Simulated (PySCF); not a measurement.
**One shape, several levels: [CH3]− (SMILES [CH3-])**

Wanted: a comparison of 6 runs (HF/STO-3G, HF/3-21G, B3LYP/6-31G*, B2PLYP/cc-pVTZ, SCS-MP2/cc-pVTZ, CCSDT/cc-pVTZ) of [CH3]−. 

The results are computed with PySCF 2.14.0.

1 further run of the same task is left out (set aside as unsound or not needed).

## Step 1: Starting point

The species is [CH3]− (4 atoms), meant as a singlet with charge -1. SMILES: `[CH3-]`. The shape is that of a PBE0-D4/def2-TZVPD optimisation.

Bond lengths: C1–H2 1.111 Å, C1–H3 1.111 Å, C1–H4 1.111 Å. Angles: H2–C1–H3 104.7°, H2–C1–H4 104.7°, H3–C1–H4 104.7°.

## Step 2: The energy at HF/STO-3G (run 1)

The input, job.py:

```python
# methane, ion(1-)
from pyscf import gto

mol = gto.Mole()
mol.atom = [
    ('C', (-0.146350, -0.155270, 0.261210)),
    ('H', (0.134550, 0.900100, 0.465250)),
    ('H', (-0.783290, -0.107350, -0.647820)),
    ('H', (0.795090, -0.637480, -0.078660)),
]
mol.charge = -1
mol.max_memory = 1860
mol.verbose = 3
mol.basis = 'sto-3g'
mol.build()

mf = mol.RHF()
mf.conv_tol = 1e-10
mf.kernel()
if not mf.converged:
    mf = mf.newton().run(mf.mo_coeff, mf.mo_occ)

e_tot = mf.e_tot
print(f'total energy: {e_tot:.8f} hartree')
```

The run is started by

```console
$ OMP_NUM_THREADS=1 python job.py
```

Log:

```text
converged SCF energy = -38.8321189719183
total energy: -38.83211897 hartree
```

Run time: 0.62 s. Hardware: 1 thread of Arm Neoverse V2, shared host; peak memory 0.12 GiB.

## Step 3: The energy at HF/3-21G (run 2)

The input, job.py:

```python
# methane, ion(1-)
from pyscf import gto

system = gto.Mole()
system.atom = '''
C   -0.146350  -0.155270   0.261210
H    0.134550   0.900100   0.465250
H   -0.783290  -0.107350  -0.647820
H    0.795090  -0.637480  -0.078660
'''
system.charge = -1
system.verbose = 3
system.basis = '3-21g'
system.max_memory = 1860
system.build()

myscf = system.RHF()
myscf.conv_tol = 1e-10
myscf.kernel()
if not myscf.converged:
    myscf = myscf.newton().run(myscf.mo_coeff, myscf.mo_occ)

e_final = myscf.e_tot
print('E = %.10f Eh' % e_final)
```

The run is started by

```console
$ OMP_NUM_THREADS=1 python job.py
```

Log:

```text
converged SCF energy = -39.2391977719993
E = -39.2391977720 Eh
```

It took 0.62 s on 1 thread of Arm Neoverse V2, shared host; peak memory 0.12 GiB.

## Step 4: The energy at B3LYP/6-31G(d) (spherical functions) (run 3)

The input, run.py:

```python
from pyscf import gto, dft

mol = gto.Mole()
mol.atom = [
    ('C', (-0.146350, -0.155270, 0.261210)),
    ('H', (0.134550, 0.900100, 0.465250)),
    ('H', (-0.783290, -0.107350, -0.647820)),
    ('H', (0.795090, -0.637480, -0.078660)),
]
mol.charge = -1
mol.basis = '6-31g*'
mol.max_memory = 1860
mol.verbose = 4
mol.build()

mf = dft.RKS(mol, xc='b3lyp')
mf.grids.level = 5
mf.conv_tol = 1e-10
mf.kernel()
if not mf.converged:
    mf = mf.newton().run(mf.mo_coeff, mf.mo_occ)

e_final = mf.e_tot
print('Final energy', e_final)
```

The run is started by

```console
$ OMP_NUM_THREADS=1 python run.py
```

Log:

```text
PySCF version 2.14.0

[INPUT] num. atoms = 4
[INPUT] num. electrons = 10
[INPUT] charge = -1
[INPUT] spin (= nelec alpha-beta = 2S) = 0
[INPUT] symmetry False subgroup None
[INPUT] Mole.unit = angstrom
[INPUT] Symbol           X                Y                Z      unit          X                Y                Z       unit  Magmom
[INPUT]  1 C     -0.146350000000  -0.155270000000   0.261210000000 AA   -0.276561418330  -0.293417775361   0.493615360998 Bohr   0.0
[INPUT]  2 H      0.134550000000   0.900100000000   0.465250000000 AA    0.254262650060   1.700942484721   0.879195079454 Bohr   0.0
[INPUT]  3 H     -0.783290000000  -0.107350000000  -0.647820000000 AA   -1.480203576111  -0.202862099472  -1.224202378016 Bohr   0.0
[INPUT]  4 H      0.795090000000  -0.637480000000  -0.078660000000 AA    1.502502344380  -1.204662609888  -0.148645856958 Bohr   0.0

nuclear repulsion = 9.47566523020272
number of shells = 12
number of NR pGTOs = 39
number of NR cGTOs = 20
basis = 6-31g*
ecp = {}

******** <class 'pyscf.dft.rks.RKS'> ********
method = RKS
initial guess = minao
damping factor = 0
level_shift factor = 0
DIIS = <class 'pyscf.scf.diis.CDIIS'>
diis_start_cycle = 1
diis_space = 8
diis_damp = 0
SCF conv_tol = 1e-10
SCF conv_tol_grad = None
SCF max_cycles = 50
direct_scf = True
direct_scf_tol = 1e-13
XC library pyscf.dft.libxc version 7.0.0
    S. Lehtola, C. Steigemann, M. J.T. Oliveira, and M. A.L. Marques.,  SoftwareX 7, 1–5 (2018)
XC functionals = b3lyp
    P. J. Stephens, F. J. Devlin, C. F. Chabalowski, and M. J. Frisch.,  J. Phys. Chem. 98, 11623 (1994)
radial grids:
    Treutler-Ahlrichs [JCP 102, 346 (1995); DOI:10.1063/1.469408] (M4) radial grids

becke partition: Becke, JCP 88, 2547 (1988); DOI:10.1063/1.454033
pruning grids: <function nwchem_prune>
grids dens level: 5
symmetrized grids: False
atomic radii adjust function: <function treutler_atomic_radii_adjust>
small_rho_cutoff = 0
Set gradient conv threshold to 1e-05
Initial guess from minao.
tot grids = 113600
init E= -39.6294508117668
  HOMO = -0.235125387074289  LUMO = 0.0797633943972942  gap/eV = 8.56856
cycle= 1 E= -39.6738104694896  delta_E= -0.0444  |g|= 0.624  |ddm|= 1.51
  HOMO = 0.301756561499679  LUMO = 0.436810541418937  gap/eV = 3.67501
cycle= 2 E= -39.625094390747  delta_E= 0.0487  |g|= 0.729  |ddm|=  1.7
  HOMO = 0.152089041692741  LUMO = 0.379037311179796  gap/eV = 6.17558
cycle= 3 E= -39.7878823691304  delta_E= -0.163  |g|= 0.0141  |ddm|= 0.994
  HOMO = 0.152292757975934  LUMO = 0.381094095323518  gap/eV = 6.22600
cycle= 4 E= -39.7879420499494  delta_E= -5.97e-05  |g|= 0.00242  |ddm|= 0.0326
  HOMO = 0.152247838826722  LUMO = 0.380629296275573  gap/eV = 6.21458
cycle= 5 E= -39.7879435163066  delta_E= -1.47e-06  |g|= 0.000379  |ddm|= 0.00402
  HOMO = 0.15209031926335  LUMO = 0.380589482380845  gap/eV = 6.21778
cycle= 6 E= -39.7879435563607  delta_E= -4.01e-08  |g|= 6.88e-06  |ddm|= 0.000375
  HOMO = 0.152089265884724  LUMO = 0.380587920856402  gap/eV = 6.21777
cycle= 7 E= -39.7879435564054  delta_E= -4.47e-11  |g|= 1.54e-06  |ddm|= 4.77e-05
  HOMO = 0.152089493961774  LUMO = 0.380588276275643  gap/eV = 6.21777
Extra cycle  E= -39.7879435564067  delta_E= -1.35e-12  |g|= 7.52e-07  |ddm|= 8.37e-06
converged SCF energy = -39.7879435564067
Final energy -39.78794355640674
```

It took 1.6 s on 1 thread of Arm Neoverse V2, shared host; peak memory 0.17 GiB.

Runs 4 to 5 aren't shown in full; the table further down has their settings and results.

## Step 5: The energy at CCSDT/cc-pVTZ (run 6)

The input, run.py:

```python
from pyscf import gto, scf, cc

molecule = gto.Mole()
molecule.atom = '''
C   -0.146350  -0.155270   0.261210
H    0.134550   0.900100   0.465250
H   -0.783290  -0.107350  -0.647820
H    0.795090  -0.637480  -0.078660
'''
molecule.basis = 'cc-pvtz'
molecule.verbose = 3
molecule.max_memory = 1860
molecule.charge = -1
molecule.build()

mf = scf.RHF(molecule)
mf.conv_tol = 1e-10
mf.kernel()
if not mf.converged:
    mf = mf.newton().run(mf.mo_coeff, mf.mo_occ)

mycc = cc.CCSDT(mf, frozen=1)
mycc.kernel()
e_final = mycc.e_tot
print('Final energy', e_final)
```

The run is started by

```console
$ OMP_NUM_THREADS=1 python run.py
```

Log:

```text
converged SCF energy = -39.5081555956572
_make_eris_incore_RCCSDT

WARN: A large `blksize` is being used, which may cause large memory consumption
      for storing contraction intermediates. If memory is sufficient, consider using
      `pyscf.cc.rccsdt_highm.RCCSDT` instead.

WARN: A large `blksize_oovv` is being used, which may cause large memory consumption
      for storing contraction intermediates. If memory is sufficient, consider using
      `pyscf.cc.rccsdt_highm.RCCSDT` instead.

WARN: A large `blksize_oooo` is being used, which may cause large memory consumption
      for storing contraction intermediates. If memory is sufficient, consider using
      `pyscf.cc.rccsdt_highm.RCCSDT` instead.

RCCSDT converged
E(RCCSDT) = -39.73943343028278   E_corr = -0.2312778346255945
E_corr(same-spin) = -0.0414540843565295
E_corr(oppo-spin) = -0.189823750269065
Final energy -39.73943343028278
```

Run time: 5.1 min. Hardware: 1 thread of Arm Neoverse V2, shared host; peak memory 1.9 GiB.

## Step 6: Overview of the runs

```tsv
run	level	integration grid	frozen core orbitals	energy (Eh)	HOMO energy (eV)	LUMO energy (eV)	HOMO–LUMO gap (eV)	wall time
1	HF/STO-3G	–	–	-38.832119	4.72	30.83	26.11	0.62 s
2	HF/3-21G	–	–	-39.239198	0.70	15.40	14.70	0.62 s
3	B3LYP/6-31G* (spherical functions)	5	–	-39.787944	4.14	10.36	6.22	1.6 s
4	B2PLYP/cc-pVTZ	5	1	-39.789272	1.44	8.19	6.75	4.5 s
5	SCS-MP2/cc-pVTZ	–	1	-39.719448	-0.41	9.77	10.18	0.99 s
6	CCSDT/cc-pVTZ	–	1	-39.739433	-0.41	9.77	10.18	5.1 min
```

## Step 7: What came out

```
                                                    quantity         value
                                         run 6: total energy  -39.73943 Eh
                  run 6: HOMO energy (Hartree–Fock orbitals)      -0.41 eV
                  run 6: LUMO energy (Hartree–Fock orbitals)       9.77 eV
run 6: HOMO–LUMO gap (to an unbound level, set by the basis)      10.18 eV
           run 6: correlation energy (1 core orbital frozen)    -231.3 mEh
                                        run 6: T1 diagnostic         0.007
```

Over runs 1, 2, 3, 4 the HOMO–LUMO gap runs from 6.22 eV (B3LYP/6-31G*) to 26.11 eV (HF/STO-3G). The two ends differ in method and basis. The empty levels of an anion lie above zero and hang on the basis. Totals of different functionals can't be ranked against each other. In runs 1, 2, 3, 4 the HOMO lies above zero, so the outermost electron may be held by the basis alone. In run 1 the basis is minimal, so the values are rough. All runs together took 5.2 min, the longest 5.1 min.
